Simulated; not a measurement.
# AlBH₂ (singlet): one geometry, many settings, part 2 of 2

Gaussian basis; the settings change from run to run.

**7. NEVPT2(4,8)/6-31G**

The input, in.yaml:

```yaml
crystal:
  periodic: [false, false, false]
  atoms:
    - {symbol: B, position_ang: [0.000000, 0.000000, 1.731547]}
    - {symbol: Al, position_ang: [0.000000, 0.000000, -0.588094]}
    - {symbol: H, position_ang: [0.000000, -1.367107, -1.414802]}
    - {symbol: H, position_ang: [0.000000, 1.367107, -1.414802]}
basis:
  gaussian: {orbitals: 6-31G}
correlation: {method: sc_nevpt2, electrons: outside_noble_gas, active_space: {window: {electrons: 4, orbitals: 8}, states: [{multiplicity: 1, weights: [0.5, 0.5, 1]}]}}
output: {forces: true}
```

The run is started by

```console
$ dft run in.yaml --threads 1 --pin off --events-out ev --progress --plain --max-ram 2393MiB
```

What it wrote:

```text
Functional definition: HF
  name "HF"
  cite "Fock, Z. Phys. 61, 126 (1930) doi:10.1007/BF01340294"
  parent pbe
  exchange = exact_x
  correlation = 0
573 factors; integrals over basis functions are off by at most 1.1e-7 eV
mean field evaluation 1: about -7279.2482 eV, gradient 9.6e0 eV
mean field evaluation 2: about -7279.2509 eV, gradient 9.7e0 eV
mean field evaluation 4: about -7280.1501 eV, gradient 1.0e0 eV
mean field evaluation 8: about -7280.1642 eV, gradient 9.3e-4 eV
mean field evaluation 16: about -7277.6987 eV, gradient 1.1e-3 eV
mean field evaluation 32: about -7277.6938 eV, gradient 5.7e-2 eV
mean field -7280.16424401 eV, -267.5411012946 hartree, gradient 7.5e-6 eV, S^2 0.000000; 3 other end points of the search recorded, 0 dependent functions left out; unrestricted orbitals would lower it
reference -7280.16424401 eV, -267.5411012946 hartree; 10, 10 occupied and 16, 16 virtual orbitals, 573 factors
state -7281.71719659 eV, -267.5981712495 hartree
state -7280.71940936 eV, -267.5615032449 hartree
state -7280.14524492 eV, -267.5404030913 hartree
state -7281.71719659 eV, -267.5981712495 hartree; corrected -7282.66223877 eV, -267.6329009091 hartree
state -7280.71940936 eV, -267.5615032449 hartree; corrected -7281.73268304 eV, -267.5987403661 hartree
state -7280.14524492 eV, -267.5404030913 hartree; corrected -7281.07218520 eV, -267.5744675182 hartree
state -7281.06223966 eV, -267.5741020261 hartree
state -7280.16860240 eV, -267.5412614625 hartree
state -7279.49191705 eV, -267.5163937346 hartree
state -7281.06223966 eV, -267.5741020261 hartree; corrected -7282.26738704 eV, -267.6183903758 hartree
state -7280.16860240 eV, -267.5412614625 hartree; corrected -7281.46266456 eV, -267.5888173700 hartree
state -7279.49191705 eV, -267.5163937346 hartree; corrected -7280.76795250 eV, -267.5632871727 hartree
state -7281.71719659 eV, -267.5981712495 hartree; corrected -7282.66223877 eV, -267.6329009091 hartree
state -7280.71940936 eV, -267.5615032449 hartree; corrected -7281.73268304 eV, -267.5987403661 hartree
state -7280.14524492 eV, -267.5404030913 hartree; corrected -7281.07218520 eV, -267.5744675182 hartree
2 active orbitals were swapped for others, from the solution at -7280.05366443 eV, -267.5370375700 hartree to that at -7280.68137601 eV, -267.5601055452 hartree; typed "places" are swapped only where nearly empty or full, and so, without "given_window_search", are "orbital_numbers", "shells" and a window whose orbitals a file names under [Active]
the calculation of the forces begins
Total energy: -7281.63482305 eV, -267.5951440779 hartree
Atom 0 at     0.000000     0.000000     1.731547 Å, force    -0.000000     0.000000    -0.018450 eV/Å
Atom 1 at     0.000000     0.000000    -0.588094 Å, force    -0.000000    -0.000000     0.001317 eV/Å
Atom 2 at     0.000000    -1.367107    -1.414802 Å, force     0.000000    -0.240121     0.008566 eV/Å
Atom 3 at     0.000000     1.367107    -1.414802 Å, force     0.000000     0.240121     0.008566 eV/Å
Dipole moment:     0.000000    -0.000000    -0.069390 e Å
```

It took 10 s on 1 thread of Arm Neoverse N1, shared host.

From the report: 208 determinants; active occupations (of the averaged states) 1.92, 1.21, 0.52, 0.28, 0.04, 0.02, 0.01, 0.01.

**8. HF/def2-SVP**

The input, in.yaml:

```yaml
crystal:
  periodic: [false, false, false]
  atoms:
    - {symbol: B, position_ang: [0.000000, 0.000000, 1.731547]}
    - {symbol: Al, position_ang: [0.000000, 0.000000, -0.588094]}
    - {symbol: H, position_ang: [0.000000, -1.367107, -1.414802]}
    - {symbol: H, position_ang: [0.000000, 1.367107, -1.414802]}
basis:
  gaussian: {orbitals: def2-SVP}
magnetization: {spin_polarized: false}
hamiltonian: {xc: hf}
scf: {lower_state_search: full}
output: {orbitals: {seedname: orbitals}}
```

Same command.

What it wrote:

```text
Functional definition: HF
  name "HF"
  cite "Fock, Z. Phys. 61, 126 (1930) doi:10.1007/BF01340294"
  parent pbe
  exchange = exact_x
  correlation = 0
406 factors; integrals over basis functions are off by at most 1.3e-3 eV
mean field evaluation 1: about -7277.6777 eV, gradient 1.1e1 eV
mean field evaluation 2: about -7277.6795 eV, gradient 1.1e1 eV
mean field evaluation 4: about -7278.6577 eV, gradient 1.1e0 eV
mean field evaluation 8: about -7278.6722 eV, gradient 1.5e-3 eV
mean field evaluation 16: about -7274.7916 eV, gradient 7.3e0 eV
mean field evaluation 32: about -7278.6722 eV, gradient 2.6e-5 eV
mean field -7278.67216527 eV, -267.4862684124 hartree, gradient 2.6e-5 eV, S^2 0.000000; 0 other end points of the search recorded, 0 dependent functions left out
reference -7278.67216527 eV, -267.4862684124 hartree; 10, 10 occupied and 32, 32 virtual orbitals, 406 factors
Total energy: -7278.67216527 eV, -267.4862684124 hartree
```

Wall time 0.33 s (1 thread of Arm Neoverse N1, shared host).

**9. CASSCF(14,9)/6-31G**

Changes to in.yaml since step 8:

```diff
@@ -8,6 +8,3 @@
 basis:
-  gaussian: {orbitals: def2-SVP}
-magnetization: {spin_polarized: false}
-hamiltonian: {xc: hf}
-scf: {lower_state_search: full}
-output: {orbitals: {seedname: orbitals}}
+  gaussian: {orbitals: 6-31G}
+correlation: {active_space: {window: {electrons: 14, orbitals: 9}, states: [{multiplicity: 1, weights: [0.5, 0.5, 1]}]}}
```

Same command.

What it wrote:

```text
Functional definition: HF
  name "HF"
  cite "Fock, Z. Phys. 61, 126 (1930) doi:10.1007/BF01340294"
  parent pbe
  exchange = exact_x
  correlation = 0
573 factors; integrals over basis functions are off by at most 1.1e-7 eV
mean field evaluation 1: about -7279.2482 eV, gradient 9.6e0 eV
mean field evaluation 2: about -7279.2509 eV, gradient 9.7e0 eV
mean field evaluation 4: about -7280.1501 eV, gradient 1.0e0 eV
mean field evaluation 8: about -7280.1642 eV, gradient 9.3e-4 eV
mean field evaluation 16: about -7277.6987 eV, gradient 1.1e-3 eV
mean field evaluation 32: about -7277.6987 eV, gradient 3.4e-6 eV
mean field -7280.16424401 eV, -267.5411012946 hartree, gradient 7.5e-6 eV, S^2 0.000000; 3 other end points of the search recorded, 0 dependent functions left out
reference -7280.16424401 eV, -267.5411012946 hartree; 10, 10 occupied and 16, 16 virtual orbitals, 573 factors
state -7280.93066736 eV, -267.5692668334 hartree
state -7279.55521318 eV, -267.5187198245 hartree
state -7279.21824864 eV, -267.5063366063 hartree
Total energy: -7279.73059446 eV, -267.5251649676 hartree
```

Run time: 11 s. Hardware: 1 thread of Arm Neoverse N1, shared host.

From the report: 1,296 determinants; active occupations (of the averaged states) 2.00, 2.00, 2.00, 2.00, 2.00, 1.95, 1.23, 0.53, 0.29.

**10. NEVPT2(2,9)/6-31G**

Changes to in.yaml since step 9:

```diff
@@ -9,2 +9,2 @@
   gaussian: {orbitals: 6-31G}
-correlation: {active_space: {window: {electrons: 14, orbitals: 9}, states: [{multiplicity: 1, weights: [0.5, 0.5, 1]}]}}
+correlation: {method: sc_nevpt2, electrons: valence, active_space: {window: {electrons: 2, orbitals: 9}, states: [{multiplicity: 1, weights: [1, 1, 0.5, 1]}, {multiplicity: 3, weights: [1]}]}}
```

The command is unchanged.

What it wrote:

```text
Functional definition: HF
  name "HF"
  cite "Fock, Z. Phys. 61, 126 (1930) doi:10.1007/BF01340294"
  parent pbe
  exchange = exact_x
  correlation = 0
573 factors; integrals over basis functions are off by at most 1.1e-7 eV
mean field evaluation 1: about -7279.2482 eV, gradient 9.6e0 eV
mean field evaluation 2: about -7279.2509 eV, gradient 9.7e0 eV
mean field evaluation 4: about -7280.1501 eV, gradient 1.0e0 eV
mean field evaluation 8: about -7280.1642 eV, gradient 9.3e-4 eV
mean field evaluation 16: about -7277.6987 eV, gradient 1.1e-3 eV
mean field evaluation 32: about -7277.6938 eV, gradient 5.7e-2 eV
mean field -7280.16424401 eV, -267.5411012946 hartree, gradient 7.5e-6 eV, S^2 0.000000; 3 other end points of the search recorded, 0 dependent functions left out; unrestricted orbitals would lower it
reference -7280.16424401 eV, -267.5411012946 hartree; 10, 10 occupied and 16, 16 virtual orbitals, 573 factors
state -7280.68021855 eV, -267.5600630094 hartree
state -7279.70756689 eV, -267.5243187202 hartree
state -7279.05936126 eV, -267.5004976027 hartree
state -7278.27157880 eV, -267.4715471313 hartree
state -7280.68021855 eV, -267.5600630094 hartree; corrected -7282.16759040 eV, -267.6147229166 hartree
state -7279.70756689 eV, -267.5243187202 hartree; corrected -7281.31549573 eV, -267.5834090151 hartree
state -7279.05936126 eV, -267.5004976027 hartree; corrected -7280.63939820 eV, -267.5585628893 hartree
state -7278.27157880 eV, -267.4715471313 hartree; corrected -7279.91427254 eV, -267.5319150126 hartree
state -7280.81772863 eV, -267.5651164115 hartree
state -7280.81772863 eV, -267.5651164115 hartree; corrected -7282.34703680 eV, -267.6213174501 hartree
state -7280.67722271 eV, -267.5599529143 hartree
state -7279.71073733 eV, -267.5244352318 hartree
state -7279.04559442 eV, -267.4999916805 hartree
state -7278.27736543 eV, -267.4717597859 hartree
state -7280.67722271 eV, -267.5599529143 hartree; corrected -7282.16248797 eV, -267.6145354058 hartree
state -7279.71073733 eV, -267.5244352318 hartree; corrected -7281.31854476 eV, -267.5835210650 hartree
state -7279.04559442 eV, -267.4999916805 hartree; corrected -7280.64597942 eV, -267.5588047446 hartree
state -7278.27736543 eV, -267.4717597859 hartree; corrected -7279.93609579 eV, -267.5327170022 hartree
state -7280.81631105 eV, -267.5650643166 hartree
state -7280.81631105 eV, -267.5650643166 hartree; corrected -7282.34977554 eV, -267.6214180973 hartree
state -7280.67722271 eV, -267.5599529143 hartree; corrected -7282.16248797 eV, -267.6145354058 hartree
state -7279.71073733 eV, -267.5244352318 hartree; corrected -7281.31854476 eV, -267.5835210650 hartree
state -7279.04559442 eV, -267.4999916805 hartree; corrected -7280.64597942 eV, -267.5588047446 hartree
state -7278.27736543 eV, -267.4717597859 hartree; corrected -7279.93609579 eV, -267.5327170022 hartree
state -7280.81631105 eV, -267.5650643166 hartree; corrected -7282.34977554 eV, -267.6214180973 hartree
WARN: the results are in doubt because another end's mean lies 0.001 eV lower, and its corrected mean 0.006 eV higher
Total energy: -7281.35330973 eV, -267.5847986539 hartree
In doubt: another end's mean lies 0.001 eV lower, and its corrected mean 0.006 eV higher
```

It took 9.5 s on 1 thread of Arm Neoverse N1, shared host.

From the report: 29 determinants; active occupations (of the averaged states) 0.97, 0.83, 0.15, 0.03, 0.01, 0.00, 0.00, 0.00, 0.00. The program marks this result as in doubt; its last lines say why.

**11. All runs side by side**

 † marks a result that the program doubts.

| level | correlated | functions | energy (eV) | time |
| --- | --- | --- | --- | --- |
| CCSDT on RHF/STO-3G | outside noble gas | 16 | -7194.8545 | 0.36 s |
| HF/def2-SVP |  | 42 | -7278.6730 | 0.24 s |
| BCCD on RHF/def2-SVP | valence | 42 | -7282.9504 | 1.5 s |
| HF/def2-SVP (relativity set) |  | 42 | -7290.1882 | 2.6 s |
| BCCD(T) on RHF/def2-mTZVP (relativity set) | valence | 47 | -7296.2606 | 2.1 s |
| NEVPT2(4,8)/6-31G (mean of several states) | outside noble gas | 26 | -7281.6348 | 10 s |
| HF/def2-SVP |  | 42 | -7278.6722 | 0.33 s |
| CASSCF(14,9)/6-31G (mean of several states) |  | 26 | -7279.7306 | 11 s |
| NEVPT2(2,9)/6-31G (mean of several states) † | valence | 26 | -7281.3533 | 9.5 s |

**12. Outcome**

What follows sums up all 2 parts.

| quantity | value |
| --- | --- |
| runs | 9 |
| quickest | HF/def2-SVP, 0.24 s |
| slowest | CASSCF(14,9)/6-31G (mean of several states), 11 s |

Total energies in different bases, with other cores or another treatment of relativity can't be set against each other. CASSCF(14,9)/6-31G (mean of several states) took 46 times as long as HF/def2-SVP; the jobs differ in more than the method.
